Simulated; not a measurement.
B20 (FeSi-type) FeSi was calculated with r²SCAN (plane waves, PAW).

Run with plane-wave cutoff 600 eV, 8×8×8 k mesh, no spin polarisation, scalar-relativistic PAW data made under PBE.

Cell (measured lattice):

```cif
data_Fe4Si4
_chemical_formula_sum 'Fe4 Si4'
_space_group_name_H-M_alt 'P213'
_space_group_IT_number 198
_space_group_name_Hall 'P 2ac 2ab 3'
_cell_length_a 4.48688
_cell_length_b 4.48688
_cell_length_c 4.48688
_cell_angle_alpha 90.000
_cell_angle_beta 90.000
_cell_angle_gamma 90.000
loop_
_atom_site_label
_atom_site_type_symbol
_atom_site_symmetry_multiplicity
_atom_site_Wyckoff_symbol
_atom_site_fract_x
_atom_site_fract_y
_atom_site_fract_z
_atom_site_occupancy
Fe1 Fe 4 a 0.13404 0.13404 0.13404 1
Si1 Si 4 a 0.83990 0.83990 0.83990 1
```

What does this level give for the Poisson ratio, Voigt–Reuss–Hill shear modulus (Hill average), Young modulus, elastic constant C44, elastic constant C11 and elastic constant C12?


* **Poisson ratio**: 0.195
* **Voigt–Reuss–Hill shear modulus (Hill average)**: 140 GPa
* **Young modulus**: 334 GPa
* **elastic constant C44**: 156 GPa
* **elastic constant C11**: 342 GPa
* **elastic constant C12**: 103 GPa

Measured, for comparison: elastic constant C44 125 GPa, elastic constant C11 317 GPa, elastic constant C12 113 GPa (temperature not stated, no zero-point or thermal correction; as tabulated in S\"ule et al. (2014), arXiv:1401.1310). Computed (rounded) less measured: elastic constant C44 +25 %, elastic constant C11 +8 %, elastic constant C12 -9 %.

Note: the cell is held at the measured lattice, where this level puts it under about 12 GPa of tension. That is large enough to shift the elastic constants noticeably, so the differences from measurement aren't those at this level's own equilibrium lattice.

Elastic constants are with the ions relaxed.
